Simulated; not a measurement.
In r²SCAN+D4 in a plane-wave PAW code, SnS in the orthorhombic phase (Pnma; Sn on 4c, S on 4c) relaxes to a = 11.411 Å, b = 3.960 Å, c = 4.527 Å. Sn has 3 nearest neighbours from 2.63 Å (trigonal pyramidal); S has 3 nearest neighbours from 2.63 Å (trigonal pyramidal). Against the elements it lies at -520 meV/atom, with no fitted shifts.

It is gapped at this level: 1.19 eV (indirect). The screened hybrid HSE06 puts the gap at 1.39 eV. Gap from r²SCAN+D4 with spin–orbit coupling: 1.18 eV. The electron mass is 0.21, 0.24, 0.52 mₑ (principal values). The hole mass is 0.30, 0.50, 3.9 mₑ (principal values).

The elastic constants imply a Debye temperature near 210 K. Without the LO–TO term the highest mode at Γ lies at 295 cm⁻¹. Bader charges are Sn +1.02, S -1.02 e.

Measured, for comparison: gap (eV) 1.08 [compiled measured gap; temperature not stated; as given in Manish Kothakonda, Aaron D. Kaplan, Eric B. Isaacs et al., ACS Materials Au (2022), arXiv:2208.02841] against 1.19 (1.18 with spin–orbit coupling); HSE06 1.39. The calculation is for a static lattice.

The r²SCAN+D4 relaxation kept the symmetry of its start; of distortions, only those at the zone centre were tested. The references are the lowest solids computed at this level, not always the standard phases. Scalar-relativistic: spin–orbit coupling is off unless named, which matters more the heavier the elements.

Potentials: the earlier of the program's two PAW sets. The files were generated under PBE; for other functionals the program regenerates the frozen cores, and for LDA and PBEsol the local potential too.
